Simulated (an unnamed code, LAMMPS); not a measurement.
# Ladder of methods for the high-frequency dielectric constant of rock-salt BaO

Reference value: 3.61 (measured, temperature not stated, no zero-point or thermal correction; as tabulated in Pishtshev (2010), arXiv:1006.0353).

### Question
What do ionic model lewis1985b, ionic model lewis1985c, LDA, PBE, PBEsol give, and how far is each from the reference?

### Answer

```tsv
level (code)	value	cell (Å³/atom)	difference (%)
ionic model lewis1985b (shell model, LAMMPS)	3.90	20.94	+8.0
ionic model lewis1985c (shell model, LAMMPS)	3.91	21.11	+8.3
LDA (unnamed code)	4.28	20.06	+18.6
PBE (unnamed code)	4.18	21.65	+15.8
PBEsol (unnamed code)	4.28	20.68	+18.6
```

Once the reference is moved by up to 5.0 % (a margin picked here for doubts on the reference and the settings, and for temperature and zero-point motion) and values within 1.7 % count as equal, the nearest can be ionic model lewis1985b (+8.0 %) or ionic model lewis1985c (+8.3 %). By the same margin the farthest can be PBEsol (+18.6 %) or LDA (+18.6 %). All 5 levels lie above the reference.

The measured value isn't corrected to a static lattice, so vibrations enter the comparison.  Each level is taken at its own relaxed cell. The unnamed code's density-functional and Hartree–Fock values are scalar-relativistic unless marked +SOC, with PAW data made under PBE.

Empirical potentials (ionic model lewis1985b, ionic model lewis1985c) are fitted to chosen data: where that held the value shown, agreement is built in, and what lay outside the fit can be far off.

Differences are worked out from the printed values.

The unnamed code is a quantum-chemistry and plane-wave program.
